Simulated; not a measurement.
For rhombohedral A7 Bi, PBE-D3(BJ) (PAW) gives:

```
Quantity                   Result
-------------------  ------------
lattice constant a        4.532 Å
lattice parameter c      11.661 Å
cohesive energy      2.98 eV/atom
band gap                  0.00 eV
```

Task: What does r²SCAN0 (plane waves, PAW) give for the same quantities?

Result: 
- lattice constant a: 4.470 Å (decreases by 1.4 %)
- lattice parameter c: 12.738 Å (rises by 9.2 %)
- cohesive energy: 2.10 eV/atom (shrinks by 0.88 eV/atom)
- band gap: 0.35 eV (grows by 0.35 eV); read on the 8×8×8 k-mesh of the run, so an upper bound for this level. Real bismuth is a semimetal, without a gap.

For comparison: lattice constant a 4.533 Å (measured, low temperature, zero-point motion not removed, hexagonal setting; as tabulated in Arnaud et al. (2016), arXiv:1602.08959); lattice parameter c 11.796 Å (measured, low temperature, zero-point motion not removed, hexagonal setting; as tabulated in Arnaud et al. (2016), arXiv:1602.08959).

Changes are worked out from the printed values.

Unless a cell is named, each level is at its own relaxed cell (PBE-D3(BJ) 34.58, r²SCAN0 36.73 Å³/atom).

Levels without +SOC leave out spin–orbit coupling, which shifts energies and cells of such heavy elements.

Levels without +SOC have no spin–orbit coupling; where heavier elements are present it shifts gaps, mostly down, and can invert bands. A gap of zero means that the bands touch or overlap. Density-functional gaps are differences of (generalised) Kohn–Sham levels.

Caveats: the cell comes from a level without a dispersion term, which matters for the spacing of layers, chains or molecules (r²SCAN0). The program's density-functional and Hartree–Fock values are scalar-relativistic unless marked +SOC, with PAW data made under PBE.
